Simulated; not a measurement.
**Question.** Nb (bcc (W type), space group No. 229) is relaxed with the unnamed program at the LDA level (PAW). What lattice parameters of the conventional cell result?

**Answer.** a = 3.248 Å.

Measured, for comparison: a (Å) 3.294 [static lattice; 0 K; as given in Daniel Mejia-Rodriguez, S. B. Trickey, Physical review. B. (2018), arXiv:1807.09216] against 3.248. The calculation is for a static lattice.

Space group Im-3m (bcc (W type)). The cell was relaxed with LDA under the symmetry of its start. No spin polarisation was allowed.

Potentials: the later of the program's two PAW sets.
